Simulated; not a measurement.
fcc Sr, treated with LC-ωPBE (PAW).

Run with plane-wave cutoff 460 eV, 10×10×10 k mesh, Fermi–Dirac smearing 0.05 eV, scalar-relativistic PAW data made under PBE. In this run Sr comes out as an insulator, with a gap of 1.7 eV on the k mesh, whereas real fcc Sr is a metal; the equation of state below belongs to that gapped state.

Equation-of-state points:

| V (Å³/atom) | E − E_lowest (meV/atom) | P (GPa) |
|---|---|---|
| 52.257 | 13.37 | 1.169 |
| 53.324 | 6.80 | 0.810 |
| 54.727 | 1.61 | 0.383 |
| 56.381 | 0.00 | -0.061 |
| 57.533 | 1.45 | -0.338 |
| 58.937 | 5.77 | -0.642 |

Estimate the bulk modulus from the pressures at 54.727 and 57.533 Å³/atom, and compare it with a fit to all energies.

B = −V dP/dV. Between V = 54.727 and 57.533 Å³/atom, dP/dV = (-0.338 − (0.383))/(57.533 − 54.727) = -0.257 GPa per Å³/atom; at the midpoint 56.130 Å³/atom this gives B ≈ 14.4 GPa. The third-order Birch–Murnaghan fit gives V0 = 56.140 Å³/atom, B0 = 14.4 GPa, B′ = 3.5, which lies within 1 % of that estimate.

Measured, for comparison: bulk modulus 12.5 GPa (corrected for temperature and zero-point phonon effects, our sources range from 12.0 to 12.5; as tabulated in Levämäki et al. (2014), arXiv:1402.3671); equilibrium volume per atom 55.22 Å³/atom (low-temperature or extrapolated to 0 K; zero-point anharmonic expansion removed; as tabulated in Csonka et al. (2009), arXiv:0903.4037). Computed (rounded) less measured: bulk modulus +15 % (+15 % to +20 % over the range), equilibrium volume per atom +1.7 %.

The computed numbers hold no vibrational or temperature effects.
